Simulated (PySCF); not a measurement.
# methyl propyl ketone (C₅H₁₀O): geometry, electronic excitations

What electronic excitations should methyl propyl ketone (C₅H₁₀O) (`CCCC(C)=O`) show?

The runs use PySCF 2.14.0, with density-fitted response routines of our own; the level of theory stands in each step. All values are computed, except where a source is named. Atoms count from 0, in the outputs and in this text.

## 1. Starting geometry

16 atoms, charge 0, multiplicity 1; geometry from: MMFF94s. The atoms were then displaced at random by about 0.03 Å, so the start is not that level's minimum.

Bonds of the start (Å): C0–C1 1.44, C1–C2 1.49, C2–C3 1.63, C3–C4 1.40, C3–O5 1.24, C0–H6 1.17, C0–H7 1.07, C0–H8 1.14, C1–H9 1.06, C1–H10 1.10, C2–H11 1.16, C2–H12 1.13, C4–H13 1.14, C4–H14 1.08, C4–H15 1.13.

## 2. Optimising the geometry at PBE0-D3(BJ)/def2-SVP

Job settings and geometry (Å):

```
{"job": {"xc": "PBE0", "basis": "def2-SVP", "d3": "d3bj", "grid": 1, "shake": 0.03, "kind": "geom"}, "charge": 0, "multiplicity": 1}
C     -2.328490     0.206800     0.561370
C     -1.252670    -0.485610    -0.095990
C      0.032540     0.237370     0.106760
C      1.363020    -0.484490    -0.506740
C      2.608830     0.127280    -0.356480
O      1.122630    -1.533030    -1.120330
H     -2.455040     1.281960     0.124690
H     -3.285000    -0.231010     0.362190
H     -2.251220     0.395480     1.687820
H     -1.434030    -0.590110    -1.133700
H     -1.216410    -1.492930     0.356390
H      0.309410     0.340350     1.226270
H     -0.031500     1.279280    -0.332320
H      2.804910     0.230280     0.760150
H      3.365700    -0.497610    -0.814170
H      2.612950     1.182040    -0.759470
```

Launch:

```console
> OMP_NUM_THREADS=1 python probes_run.py task.json out
```

The driver reads the jobs from task.json and runs them one after another.

**Question.** This job is followed by: TDDFT PBE0/6-31+G*, vertical, gas phase, core orbitals frozen in the response. What will the session give for the following? point group; rotational constants (main isotopes); lowest singlet (PBE0/6-31+G*); brightest single state of those computed; lowest triplet.

The runs gave:

| quantity | value |
| --- | --- |
| point group | C1 |
| rotational constants (main isotopes) | 8.43, 1.80, 1.54 GHz |
| lowest singlet (PBE0/6-31+G*) | 4.51 eV (275 nm), f = 0.000 |
| brightest single state of those computed | state 6, 7.63 eV, f = 0.053 |
| lowest triplet | 3.90 eV |

In words: The start was shaken at random, so part of the energy gained undoes that. Relaxing lowered the energy by 0.905 eV in 6 steps; the close pair that moved most is C2–C3, from 1.633 to 1.514 Å. The lowest singlet, at 4.51 eV, is HOMO→LUMO 0.98 and is dark; of the 10 states computed, the strongest absorption comes from state 6 at 7.63 eV. The lowest triplet lies 0.62 eV below the lowest singlet (triplets in Tamm-Dancoff, singlets in full TDDFT). States above −ε(HOMO) lie where TDDFT describes them poorly and they hang on the basis; the brightest is among them. The dipole moment, 2.87 D, compares with 2.72 D measured (one conformer here). The polarisability is 9 % below the measured 9.93 Å³.

**Sources of the measured values.**

Muller, Mokrushina, Arlt, J. Chem. Eng. Data 57 (2012) 1231, supporting information reports: dipole moment (phase not stated) 2.72 D.

From NIST CCCBDB Release 22 (SRD 101), experimental polarizabilities, for the gas: polarisability 9.93 Å³.

Wall times with 16 atoms in the input: TDDFT PBE0/6-31+G*, 21 s; PBE0-D3(BJ)/def2-SVP geometry optimisation, 60 s. They ran on one thread of Intel Xeon Platinum 8259CL. This isn't a like-for-like benchmark. The hosts were shared with other jobs.
